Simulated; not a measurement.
# Data sheet: Li₂O (DFT)

Li₂O:
```
CELL_PARAMETERS angstrom
      0.00000     2.28369     2.28369
      2.28369     0.00000     2.28369
      2.28369     2.28369     0.00000
ATOMIC_POSITIONS crystal
  O  0.00000 0.00000 0.00000
  Li 0.25000 0.25000 0.25000
  Li 0.75000 0.75000 0.75000
```

Space group Fm-3m (No. 225), anti-fluorite; conventional cell a = 4.567 Å, b = 4.567 Å, c = 4.567 Å, α = 90.00°, β = 90.00°, γ = 90.00°.

Method: the unnamed program at the HSE06 level (PAW). The cell and atoms are relaxed at this level. Other levels are named where they apply.

Cell and energy:

Volume per atom: 7.94 Å³
Density: 2.08 g/cm³

Electronic structure:

* **Band gap**: 6.66 eV (indirect)
* **Valence-band maximum**: at Γ
* **Conduction-band minimum**: at X (3 equivalent valleys)
* **Smallest direct gap on the standard path**: 7.19 eV

Mechanics:

Bulk modulus (Birch–Murnaghan fit): 88.4 GPa
Pressure derivative B′: 3.9

Charges:

* **Bader charges**: O -1.73, Li +0.86 e

Measured values beside these (the calculation is for a static lattice, so differences also hold thermal and zero-point effects unless the basis says static lattice):

```tsv
quantity	measured	HSE06	basis and source
gap (eV)	8.00	6.66	temperature not stated; as given in arXiv:1807.05623
a (Å)	4.573	4.567	0 K or low temperature; a(T) extrapolated to 0 K; zero-point expansion not removed; as given in Alok Shukla, Michael Dolg, Peter Fulde et al., The Journal of Chemical Physics (1998), arXiv:cond-mat/9803380
B₀ (GPa)	89.0	88.4	0 K or low temperature; extrapolated to 0 K; zero-point effect not removed; as given in Alok Shukla, Michael Dolg, Peter Fulde et al., The Journal of Chemical Physics (1998), arXiv:cond-mat/9803380
```

Symmetry was held in the HSE06 relaxation. The hybrid was solved on a coarse mesh, the path and, where they were found, the r²SCAN edge points; its band edges are the extreme levels among these.

Potentials: the later of the program's two PAW sets.
